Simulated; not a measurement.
# AlSiH (singlet): correlated methods under varied settings at distance Si1–Al2 = 7.135 Å, part 2 of 2

Gaussian basis; the settings change from run to run. Earlier steps stand in the parts before.

## Step 8: CCSD on RHF/def2-SVP

File in.yaml:

```yaml
crystal:
  periodic: [false, false, false]
  atoms:
    - {symbol: Si, position_ang: [0.000000, -0.579230, 2.467607]}
    - {symbol: Al, position_ang: [0.000000, -0.362564, -4.664103]}
    - {symbol: H, position_ang: [0.000000, 0.941793, 2.196496]}
basis:
  gaussian: {orbitals: def2-SVP}
magnetization: {spin_polarized: false}
correlation: {method: ccsd, electrons: valence}
accuracy: high
```

Launch:

```
dft run in.yaml --threads 1 --pin off --events-out ev --progress --plain --max-ram 2393MiB
```

Standard output:

```text
Functional definition: HF
  name "HF"
  cite "Fock, Z. Phys. 61, 126 (1930) doi:10.1007/BF01340294"
  parent pbe
  exchange = exact_x
  correlation = 0
591 factors; integrals over basis functions are off by at most 1.2e-8 eV
mean field evaluation 1: about -14447.1258 eV, gradient 9.2e0 eV
mean field evaluation 2: about -14447.1273 eV, gradient 9.2e0 eV
mean field evaluation 4: about -14443.9512 eV, gradient 1.4e1 eV
mean field evaluation 8: about -14449.2368 eV, gradient 8.7e-2 eV
mean field evaluation 16: about -14449.2502 eV, gradient 4.5e-1 eV
mean field evaluation 32: about -14442.7508 eV, gradient 2.0e1 eV
mean field evaluation 64: about -14449.4077 eV, gradient 2.4e-4 eV
mean field evaluation 96: about -14449.4077 eV, gradient 5.0e-8 eV
mean field evaluation 128: about -14449.3732 eV, gradient 4.5e-1 eV
mean field evaluation 160: about -14448.1012 eV, gradient 9.8e0 eV
mean field evaluation 192: about -14430.8249 eV, gradient 1.4e1 eV
mean field evaluation 224: about -14447.6927 eV, gradient 9.7e-3 eV
mean field evaluation 256: about -14447.8342 eV, gradient 4.9e-2 eV
mean field evaluation 288: about -14445.3362 eV, gradient 2.2e-1 eV
mean field evaluation 320: about -14449.1815 eV, gradient 2.1e0 eV
mean field evaluation 352: about -14449.2217 eV, gradient 1.1e-4 eV
mean field -14449.40765151 eV, -531.0059370327 hartree, gradient 5.0e-8 eV, S^2 0.000000; 15 other end points of the search recorded, 0 dependent functions left out; unrestricted orbitals would lower it
mean field evaluation 384: about -14449.2553 eV, gradient 1.1e0 eV
mean field evaluation 416: about -14449.4067 eV, gradient 2.7e-1 eV
mean field evaluation 448: about -14452.5940 eV, gradient 4.8e-3 eV
mean field evaluation 480: about -14452.6035 eV, gradient 9.2e-3 eV
mean field evaluation 512: about -14452.6051 eV, gradient 3.3e-3 eV
mean field evaluation 544: about -14443.9623 eV, gradient 1.0e1 eV
mean field evaluation 576: about -14452.5990 eV, gradient 1.3e-2 eV
mean field evaluation 608: about -14452.6040 eV, gradient 5.1e-2 eV
mean field evaluation 640: about -14452.5951 eV, gradient 3.5e-1 eV
mean field evaluation 672: about -14452.6005 eV, gradient 1.9e-2 eV
mean field evaluation 704: about -14452.5964 eV, gradient 4.7e-1 eV
mean field evaluation 736: about -14452.5937 eV, gradient 9.4e-3 eV
mean field evaluation 768: about -14449.3458 eV, gradient 2.1e-1 eV
mean field evaluation 800: about -14449.2367 eV, gradient 1.5e-4 eV
mean field evaluation 832: about -14449.2913 eV, gradient 1.7e-1 eV
mean field evaluation 864: about -14449.4077 eV, gradient 1.3e-4 eV
determinant -14449.40765151 eV, -531.0059370327 hartree, with singles and doubles -14455.04796958 eV, -531.2132148987 hartree
determinant -14449.23672856 eV, -530.9996557302 hartree, with singles and doubles -14454.97767255 eV, -531.2106315303 hartree
determinant -14449.22168801 eV, -530.9991030000 hartree, with singles and doubles -14454.94888525 eV, -531.2095736167 hartree
determinant -14449.22106246 eV, -530.9990800115 hartree, with singles and doubles -14454.96917276 eV, -531.2103191688 hartree
determinant -14447.83453338 eV, -530.9481260079 hartree, with no singles and doubles
determinant -14447.69267273 eV, -530.9429127248 hartree, with no singles and doubles
determinant -14449.40765151 eV, -531.0059370327 hartree, with singles and doubles -14455.66940733 eV, -531.2360523148 hartree
determinant -14449.23672856 eV, -530.9996557302 hartree, with singles and doubles -14455.65755567 eV, -531.2356167742 hartree
determinant -14449.22168801 eV, -530.9991030000 hartree, with singles and doubles -14455.65076978 eV, -531.2353673974 hartree
determinant -14449.22106246 eV, -530.9990800115 hartree, with singles and doubles -14455.65599479 eV, -531.2355594129 hartree
determinant -14449.23672856 eV, -530.9996557302 hartree, with singles and doubles -14454.97767280 eV, -531.2106315396 hartree
determinant -14449.23672856 eV, -530.9996557302 hartree, with singles and doubles -14455.65755560 eV, -531.2356167715 hartree
unrestricted determinant -14452.60531469 eV, -531.1234489870 hartree, S^2 1.0224
10 core orbitals not correlated: weight in the atoms' cores, before any rotation towards them, 1.000 or more for the frozen orbitals, at most 0.000 for the correlated occupied ones
reference -14449.40765151 eV, -531.0059370327 hartree; 4, 4 occupied and 27, 27 virtual orbitals, 591 factors
second order -5.07278627 eV of doubles, -0.00000000 eV of singles
cycle   1  -4.07766678 eV  change    -1.3e0 eV  update   1.7e-1
cycle   2  -4.74482587 eV  change   -6.7e-1 eV  update   1.3e-1
cycle   3  -5.15568508 eV  change   -4.1e-1 eV  update   1.1e-1
cycle   4  -5.43655206 eV  change   -2.8e-1 eV  update   9.1e-2
cycle   5  -5.64031598 eV  change   -2.0e-1 eV  update   7.4e-2
cycle   6  -5.79251446 eV  change   -1.5e-1 eV  update   6.0e-2
cycle   7  -6.32349586 eV  change   -5.3e-1 eV  update   4.7e-2
cycle   8  -6.23678837 eV  change    8.7e-2 eV  update   9.4e-3
cycle   9  -6.23114069 eV  change    5.6e-3 eV  update   4.4e-3
cycle  10  -6.25255069 eV  change   -2.1e-2 eV  update   4.8e-3
cycle  11  -6.26253983 eV  change   -1.0e-2 eV  update   1.7e-3
cycle  12  -6.26222478 eV  change    3.2e-4 eV  update   2.5e-4
cycle  13  -6.26198127 eV  change    2.4e-4 eV  update   1.6e-4
cycle  14  -6.26189047 eV  change    9.1e-5 eV  update   1.0e-4
cycle  15  -6.26182649 eV  change    6.4e-5 eV  update   7.6e-5
cycle  16  -6.26182345 eV  change    3.0e-6 eV  update   6.3e-5
cycle  17  -6.26177136 eV  change    5.2e-5 eV  update   5.2e-5
cycle  18  -6.26175229 eV  change    1.9e-5 eV  update   4.1e-5
cycle  19  -6.26174758 eV  change    4.7e-6 eV  update   3.5e-5
cycle  20  -6.26175617 eV  change   -8.6e-6 eV  update   3.3e-5
cycle  21  -6.26176978 eV  change   -1.4e-5 eV  update   3.0e-5
cycle  22  -6.26177396 eV  change   -4.2e-6 eV  update   2.8e-5
cycle  23  -6.26176564 eV  change    8.3e-6 eV  update   2.5e-5
cycle  24  -6.26173985 eV  change    2.6e-5 eV  update   2.4e-5
cycle  25  -6.26172936 eV  change    1.0e-5 eV  update   1.5e-5
cycle  26  -6.26174498 eV  change   -1.6e-5 eV  update   5.0e-6
cycle  27  -6.26175155 eV  change   -6.6e-6 eV  update   1.9e-6
cycle  28  -6.26175347 eV  change   -1.9e-6 eV  update   9.5e-7
cycle  29  -6.26175391 eV  change   -4.4e-7 eV  update   5.2e-7
cycle  30  -6.26175373 eV  change    1.8e-7 eV  update   2.2e-7
cycle  31  -6.26175323 eV  change    5.0e-7 eV  update   1.4e-7
cycle  32  -6.26175298 eV  change    2.5e-7 eV  update   8.1e-8
cycle  33  -6.26175293 eV  change    4.7e-8 eV  update   6.2e-8
cycle  34  -6.26175295 eV  change   -1.5e-8 eV  update   4.8e-8
cycle  35  -6.26175300 eV  change   -5.5e-8 eV  update   3.6e-8
cycle  36  -6.26175304 eV  change   -3.3e-8 eV  update   2.3e-8
cycle  37  -6.26175304 eV  change   -6.7e-9 eV  update   1.6e-8
cycle  38  -6.26175304 eV  change  -1.7e-10 eV  update   1.3e-8
cycle  39  -6.26175304 eV  change    3.2e-9 eV  update   1.1e-8
cycle  40  -6.26175303 eV  change    5.1e-9 eV  update   1.0e-8
cycle  41  -6.26175303 eV  change    6.4e-9 eV  update   8.6e-9
cycle  42  -6.26175303 eV  change   -3.6e-9 eV  update   5.8e-9
cycle  43  -6.26175304 eV  change   -5.4e-9 eV  update   2.6e-9
cycle  44  -6.26175304 eV  change   -1.1e-9 eV  update   1.0e-9
cycle  45  -6.26175304 eV  change  -2.6e-10 eV  update  5.9e-10
cycle  46  -6.26175304 eV  change   6.7e-11 eV  update  3.6e-10
cycle  47  -6.26175304 eV  change   5.3e-11 eV  update  2.6e-10
WARN: these amplitudes may be one of several solutions (largest doubles amplitude 0.88, level shift 6.67 eV)
Total energy: -14455.66940455 eV, -531.2360522125 hartree
```

Run time: 4.3 s. Hardware: 1 thread of AMD EPYC 9R45, shared host.

From the report: correlation -6.2618 eV; T1 0.078; largest double amplitude 0.88. The report flags that the cluster equations may have other roots.

## Step 9: CCSD on UHF/cc-pVDZ

Edit in.yaml of step 8 so:

```diff
@@ -7,5 +7,5 @@
 basis:
-  gaussian: {orbitals: def2-SVP}
-magnetization: {spin_polarized: false}
-correlation: {method: ccsd, electrons: valence}
-accuracy: high
+  gaussian: {orbitals: cc-pVDZ}
+magnetization: {spin_polarized: true, initial_magnetization: 0}
+correlation: {method: ccsd, electrons: outside_noble_gas}
+output: {forces: true}
```

Launched as before.

Standard output:

```text
Functional definition: HF
  name "HF"
  cite "Fock, Z. Phys. 61, 126 (1930) doi:10.1007/BF01340294"
  parent pbe
  exchange = exact_x
  correlation = 0
411 factors; integrals over basis functions are off by at most 1.3e-3 eV
mean field evaluation 1: about -14452.2631 eV, gradient 6.6e0 eV
mean field evaluation 2: about -14452.2641 eV, gradient 6.6e0 eV
mean field evaluation 4: about -14452.6301 eV, gradient 4.3e0 eV
mean field evaluation 8: about -14452.6341 eV, gradient 4.7e0 eV
mean field evaluation 16: about -14454.3726 eV, gradient 2.8e-5 eV
mean field evaluation 32: about -14457.4887 eV, gradient 4.5e-3 eV
mean field evaluation 64: about -14457.4896 eV, gradient 1.0e-2 eV
mean field evaluation 96: about -14457.4823 eV, gradient 2.7e-3 eV
mean field evaluation 128: about -14457.4822 eV, gradient 6.2e-4 eV
mean field evaluation 160: about -14457.4779 eV, gradient 1.6e-6 eV
mean field evaluation 192: about -14457.4831 eV, gradient 9.5e-3 eV
mean field evaluation 224: about -14457.4875 eV, gradient 3.2e-2 eV
mean field evaluation 256: about -14457.4897 eV, gradient 4.3e-3 eV
mean field evaluation 288: about -14457.4896 eV, gradient 1.5e-2 eV
mean field evaluation 320: about -14457.4822 eV, gradient 5.3e-3 eV
mean field evaluation 352: about -14453.9433 eV, gradient 7.2e-1 eV
mean field evaluation 384: about -14457.4794 eV, gradient 1.1e-1 eV
mean field evaluation 416: about -14457.4817 eV, gradient 9.3e-2 eV
mean field evaluation 448: about -14457.4774 eV, gradient 8.9e-2 eV
mean field evaluation 480: about -14457.4841 eV, gradient 4.4e-2 eV
mean field evaluation 512: about -14457.4591 eV, gradient 8.8e-1 eV
mean field evaluation 544: about -14457.4794 eV, gradient 4.7e-2 eV
mean field evaluation 576: about -14454.9386 eV, gradient 3.9e0 eV
mean field evaluation 608: about -14455.2125 eV, gradient 7.7e-4 eV
mean field evaluation 640: about -14455.2121 eV, gradient 3.2e-3 eV
mean field evaluation 672: about -14455.2101 eV, gradient 8.4e-2 eV
mean field evaluation 704: about -14455.2086 eV, gradient 6.9e-3 eV
mean field evaluation 736: about -14455.2094 eV, gradient 3.6e-2 eV
mean field evaluation 768: about -14455.2083 eV, gradient 5.3e-1 eV
mean field evaluation 800: about -14455.1835 eV, gradient 6.3e-3 eV
mean field evaluation 832: about -14455.1895 eV, gradient 3.1e-2 eV
mean field evaluation 864: about -14455.1882 eV, gradient 6.6e-3 eV
mean field evaluation 896: about -14457.4892 eV, gradient 1.8e-1 eV
mean field evaluation 928: about -14457.4821 eV, gradient 3.4e-3 eV
mean field evaluation 960: about -14457.4776 eV, gradient 3.2e-3 eV
mean field evaluation 992: about -14455.0192 eV, gradient 3.2e0 eV
mean field evaluation 1024: about -14455.2137 eV, gradient 3.9e-3 eV
mean field evaluation 1056: about -14455.2128 eV, gradient 6.7e-2 eV
mean field evaluation 1088: about -14455.2087 eV, gradient 3.4e-3 eV
mean field evaluation 1120: about -14455.2093 eV, gradient 1.8e-2 eV
mean field evaluation 1152: about -14455.1880 eV, gradient 6.2e-2 eV
mean field evaluation 1184: about -14455.1480 eV, gradient 1.2e0 eV
mean field evaluation 1216: about -14453.9526 eV, gradient 6.8e-2 eV
mean field evaluation 1248: about -14453.9519 eV, gradient 6.6e-3 eV
mean field evaluation 1280: about -14453.9418 eV, gradient 9.1e-4 eV
mean field evaluation 1312: about -14454.0971 eV, gradient 1.0e-2 eV
mean field evaluation 1344: about -14457.4776 eV, gradient 1.2e-3 eV
mean field evaluation 1376: about -14457.4785 eV, gradient 4.0e-1 eV
mean field evaluation 1408: about -14457.4897 eV, gradient 2.5e-3 eV
mean field evaluation 1440: about -14455.2125 eV, gradient 2.4e-1 eV
mean field evaluation 1472: about -14455.2144 eV, gradient 3.4e-3 eV
mean field evaluation 1504: about -14455.2088 eV, gradient 4.5e-3 eV
mean field evaluation 1536: about -14455.2141 eV, gradient 3.3e-3 eV
mean field evaluation 1568: about -14451.5734 eV, gradient 2.9e0 eV
mean field evaluation 1600: about -14457.4765 eV, gradient 1.7e-2 eV
mean field -14457.48970855 eV, -531.3029471509 hartree, gradient 2.4e-6 eV, S^2 1.030613; 46 other end points of the search recorded, 0 dependent functions left out
determinant -14457.48970855 eV, -531.3029471509 hartree, with singles and doubles -14461.20102809 eV, -531.4393356283 hartree
determinant -14457.48969625 eV, -531.3029466986 hartree, with singles and doubles -14461.20101673 eV, -531.4393352107 hartree
determinant -14457.48416501 eV, -531.3027434295 hartree, with singles and doubles -14461.19636811 eV, -531.4391643772 hartree
determinant -14457.48224210 eV, -531.3026727639 hartree, with singles and doubles -14461.19466333 eV, -531.4391017274 hartree
determinant -14457.47934215 eV, -531.3025661924 hartree, with singles and doubles -14461.19244954 eV, -531.4390203724 hartree
determinant -14457.47791331 eV, -531.3025136837 hartree, with singles and doubles -14461.19082336 eV, -531.4389606112 hartree
determinant -14457.47758560 eV, -531.3025016404 hartree, with singles and doubles -14461.19057043 eV, -531.4389513162 hartree
determinant -14455.21453327 eV, -531.2193360013 hartree, with singles and doubles -14458.87772505 eV, -531.3539558163 hartree
determinant -14455.21453221 eV, -531.2193359624 hartree, with singles and doubles -14458.87770392 eV, -531.3539550398 hartree
determinant -14455.21444184 eV, -531.2193326412 hartree, with singles and doubles -14458.87759023 eV, -531.3539508617 hartree
determinant -14455.21252762 eV, -531.2192622952 hartree, with singles and doubles -14458.87667114 eV, -531.3539170858 hartree
determinant -14455.21212546 eV, -531.2192475161 hartree, with singles and doubles -14458.87649313 eV, -531.3539105440 hartree
determinant -14455.20832624 eV, -531.2191078971 hartree, with singles and doubles -14458.87459561 eV, -531.3538408114 hartree
determinant -14455.20832305 eV, -531.2191077800 hartree, with singles and doubles -14458.87455801 eV, -531.3538394295 hartree
determinant -14455.18953178 eV, -531.2184172136 hartree, with singles and doubles -14458.74124063 eV, -531.3489401064 hartree
determinant -14455.18604443 eV, -531.2182890560 hartree, with singles and doubles -14458.73958933 eV, -531.3488794220 hartree
determinant -14455.18202279 eV, -531.2181412633 hartree, with singles and doubles -14458.73847329 eV, -531.3488384083 hartree
determinant -14454.24511887 eV, -531.1837106792 hartree, with singles and doubles -14459.99685067 eV, -531.3950829241 hartree
determinant -14454.09706184 eV, -531.1782696837 hartree, with singles and doubles -14456.25535875 eV, -531.2575856322 hartree
determinant -14454.09470444 eV, -531.1781830510 hartree, with singles and doubles -14456.25313766 eV, -531.2575040088 hartree
determinant -14457.48970855 eV, -531.3029471509 hartree, with singles and doubles -14461.20125905 eV, -531.4393441157 hartree
determinant -14457.48969625 eV, -531.3029466986 hartree, with singles and doubles -14461.20124213 eV, -531.4393434941 hartree
determinant -14457.48416501 eV, -531.3027434295 hartree, with singles and doubles -14461.19669963 eV, -531.4391765603 hartree
determinant -14457.48224210 eV, -531.3026727639 hartree, with singles and doubles -14461.19497016 eV, -531.4391130034 hartree
determinant -14457.47934215 eV, -531.3025661924 hartree, with singles and doubles -14461.19268447 eV, -531.4390290059 hartree
determinant -14457.47791331 eV, -531.3025136837 hartree, with singles and doubles -14461.19118679 eV, -531.4389739670 hartree
determinant -14457.47758560 eV, -531.3025016404 hartree, with singles and doubles -14461.19092569 eV, -531.4389643719 hartree
determinant -14454.37264309 eV, -531.1883971079 hartree, with singles and doubles -14460.08750993 eV, -531.3984145905 hartree
determinant -14454.11395218 eV, -531.1788903922 hartree, with singles and doubles -14459.95818399 eV, -531.3936619499 hartree
10 core orbitals not correlated: weight in the atoms' cores, before any rotation towards them, 1.000 or more for the frozen orbitals, at most 0.000 for the correlated occupied ones
reference -14457.48970855 eV, -531.3029471509 hartree; 4, 4 occupied and 27, 27 virtual orbitals, 411 factors
second order -2.59762200 eV of doubles, -0.00000000 eV of singles
cycle   1  -3.71155019 eV  change    3.0e-7 eV  update   5.7e-6
cycle   2  -3.71155076 eV  change   -5.6e-7 eV  update   5.0e-6
cycle   3  -3.71155241 eV  change   -1.7e-6 eV  update   4.6e-6
cycle   4  -3.71155243 eV  change   -1.7e-8 eV  update   4.0e-6
cycle   5  -3.71155204 eV  change    3.9e-7 eV  update   4.0e-6
cycle   6  -3.71155158 eV  change    4.5e-7 eV  update   3.9e-6
cycle   7  -3.71155118 eV  change    4.0e-7 eV  update   3.8e-6
cycle   8  -3.71155181 eV  change   -6.3e-7 eV  update   3.7e-6
cycle   9  -3.71155334 eV  change   -1.5e-6 eV  update   3.7e-6
cycle  10  -3.71155393 eV  change   -5.9e-7 eV  update   3.5e-6
cycle  11  -3.71155251 eV  change    1.4e-6 eV  update   3.1e-6
cycle  12  -3.71155148 eV  change    1.0e-6 eV  update   2.0e-6
cycle  13  -3.71155144 eV  change    4.4e-8 eV  update   9.8e-7
cycle  14  -3.71155182 eV  change   -3.8e-7 eV  update   5.9e-7
cycle  15  -3.71155217 eV  change   -3.4e-7 eV  update   4.8e-7
cycle  16  -3.71155235 eV  change   -1.9e-7 eV  update   4.0e-7
cycle  17  -3.71155240 eV  change   -4.4e-8 eV  update   2.7e-7
cycle  18  -3.71155227 eV  change    1.2e-7 eV  update   1.4e-7
cycle  19  -3.71155214 eV  change    1.3e-7 eV  update   9.4e-8
cycle  20  -3.71155209 eV  change    5.6e-8 eV  update   7.2e-8
cycle  21  -3.71155211 eV  change   -2.6e-8 eV  update   5.7e-8
cycle  22  -3.71155209 eV  change    2.5e-8 eV  update   4.4e-8
cycle  23  -3.71155210 eV  change   -9.6e-9 eV  update   4.0e-8
cycle  24  -3.71155206 eV  change    3.7e-8 eV  update   2.7e-8
cycle  25  -3.71155207 eV  change   -9.6e-9 eV  update   2.4e-8
cycle  26  -3.71155209 eV  change   -1.7e-8 eV  update   2.4e-8
cycle   1  -3.71155177 eV  update   1.0e-7
cycle   2  -3.71155167 eV  change    1.1e-7 eV  update   4.3e-8
cycle   3  -3.71155165 eV  change    2.1e-8 eV  update   2.0e-8
cycle   4  -3.71155164 eV  change    4.0e-9 eV  update   1.5e-8
cycle   5  -3.71155164 eV  change    1.2e-9 eV  update   1.5e-8
cycle   6  -3.71155164 eV  change   4.4e-10 eV  update   1.5e-8
cycle   7  -3.71155164 eV  change   -1.8e-9 eV  update   1.4e-8
cycle   8  -3.71155164 eV  change  -9.8e-10 eV  update   1.4e-8
cycle   9  -3.71155164 eV  change   7.8e-10 eV  update   1.4e-8
cycle  10  -3.71155164 eV  change    1.9e-9 eV  update   1.3e-8
cycle  11  -3.71155164 eV  change    1.9e-9 eV  update   1.2e-8
cycle  12  -3.71155164 eV  change  -8.0e-10 eV  update   1.0e-8
cycle  13  -3.71155164 eV  change   -2.3e-9 eV  update   7.7e-9
cycle  14  -3.71155164 eV  change  -9.4e-10 eV  update   5.2e-9
cycle  15  -3.71155164 eV  change   2.0e-10 eV  update   3.1e-9
cycle  16  -3.71155164 eV  change   2.2e-10 eV  update   1.6e-9
the calculation of the forces begins
mean field evaluation 1632: about -14457.4886 eV, gradient 1.6e-2 eV
Total energy: -14461.20126020 eV, -531.4393441579 hartree
Atom 0 at     0.000000    -0.579230     2.467607 Å, force    -0.000000     0.090970    -0.023403 eV/Å
Atom 1 at     0.000000    -0.362564    -4.664103 Å, force    -0.000000    -0.000344     0.006574 eV/Å
Atom 2 at     0.000000     0.941793     2.196496 Å, force     0.000000    -0.090626     0.016830 eV/Å
Dipole moment:     0.000000     0.019613    -0.015775 e Å
```

It took 13 s on 1 thread of AMD EPYC 9R45, shared host.

From the report: ⟨S²⟩ of the determinant 1.031 (pure singlet: 0.00); correlation -3.7116 eV; T1 0.016; largest double amplitude 0.11. The determinant is far from a pure spin state, so its energy mixes those of several spin states (harmless only where they are near-degenerate, as at dissociation).

## Step 10: HF/6-31G

File in.yaml:

```yaml
crystal:
  periodic: [false, false, false]
  atoms:
    - {symbol: Si, position_ang: [0.000000, -0.579230, 2.467607]}
    - {symbol: Al, position_ang: [0.000000, -0.362564, -4.664103]}
    - {symbol: H, position_ang: [0.000000, 0.941793, 2.196496]}
basis:
  gaussian: {orbitals: 6-31G}
magnetization: {spin_polarized: false}
hamiltonian: {xc: hf}
output: {orbitals: {seedname: orbitals}}
```

Launched as before.

Standard output:

```text
Functional definition: HF
  name "HF"
  cite "Fock, Z. Phys. 61, 126 (1930) doi:10.1007/BF01340294"
  parent pbe
  exchange = exact_x
  correlation = 0
310 factors; integrals over basis functions are off by at most 2.1e-4 eV
mean field evaluation 1: about -14451.1365 eV, gradient 8.8e0 eV
mean field evaluation 2: about -14451.1369 eV, gradient 8.8e0 eV
mean field evaluation 4: about -14451.4651 eV, gradient 6.0e0 eV
mean field evaluation 8: about -14451.5649 eV, gradient 5.9e0 eV
mean field evaluation 16: about -14453.0878 eV, gradient 2.5e-5 eV
mean field evaluation 32: about -14453.0421 eV, gradient 1.4e0 eV
mean field evaluation 64: about -14453.0103 eV, gradient 3.8e-1 eV
mean field evaluation 96: about -14452.8067 eV, gradient 6.7e-2 eV
mean field evaluation 128: about -14447.4460 eV, gradient 1.5e1 eV
mean field -14453.08781162 eV, -531.1411804221 hartree, gradient 4.5e-6 eV, S^2 0.000000; 2 other end points of the search recorded, 0 dependent functions left out
reference -14453.08781162 eV, -531.1411804221 hartree; 14, 14 occupied and 14, 14 virtual orbitals, 310 factors
Total energy: -14453.08781162 eV, -531.1411804221 hartree
```

Wall time 0.18 s (1 thread of AMD EPYC 9R45, shared host).

## Step 11: All runs side by side

 † marks a result that the program doubts.

```tsv
level	correlated	functions	energy (eV)	time
NEVPT4(SD)(2,2)/def2-SVP	outside noble gas	41	-14456.1435	1.5 s
CASSCF(6,4)/6-31G* (beside a point charge)		40	-14456.6643	0.57 s
CASSCF(8,6)/6-31G*		40	-14456.8187	3.7 s
CCSDT(Q) on RHF/def2-mTZVP (beside a point charge) †	outside noble gas	47	-14460.6798	18 s
CISD/STO-3G	all	19	-14284.3438	0.33 s
HF/cc-pVDZ		41	-14454.3726	0.36 s
CCSD on RHF/def2-SVP †	valence	41	-14455.6694	4.3 s
CCSD on UHF/cc-pVDZ	outside noble gas	41	-14461.2013	13 s
HF/6-31G		28	-14453.0878	0.18 s
```

## Step 12: Summary of results

The summary covers parts 1 to 2.

| quantity | value |
| --- | --- |
| runs | 9 |
| quickest | HF/6-31G, 0.18 s |
| slowest | CCSDT(Q) on RHF/def2-mTZVP (beside a point charge) †, 18 s |

Total energies in different bases, with other cores or another treatment of relativity can't be set against each other. CCSDT(Q) on RHF/def2-mTZVP (beside a point charge) † took 100 times as long as HF/6-31G; the jobs differ in more than the method.
